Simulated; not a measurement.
Values for one crystal, relaxed and computed with PBE in a plane-wave PAW code; other levels are named.

| Item | Result |
|---|---|
| Volume per atom | 30.00 Å³ |
| Electronic character | no gap, with almost no states at the Fermi level (zero-gap or semimetallic) |
| Density of states at the Fermi level | 0.00 states/eV per atom (mean over ±0.08 eV) |
| Formation energy from the elements (no fitted shifts) | -0.17 eV/atom |

Task: Pick the material that matches.
(A) TiSi2, Cmcm (Ti on 4c, Si on 4c, Si on 4c)
(B) TiS2, CdI2 type
(C) GaSb, zinc blende
(D) CdO, rock salt

Result: C, GaSb, zinc blende

Space group F-43m (zinc blende). The PBE relaxation kept the symmetry of its start. The measured gap is 0.84 eV (E0, Γ; static lattice; as given in arXiv:2302.06325), which this level misses. The references are the lowest solids computed at this level, not always the standard phases. Scalar-relativistic: spin–orbit coupling is off unless named, which matters more the heavier the elements.

Potentials: the earlier of the program's two PAW sets.
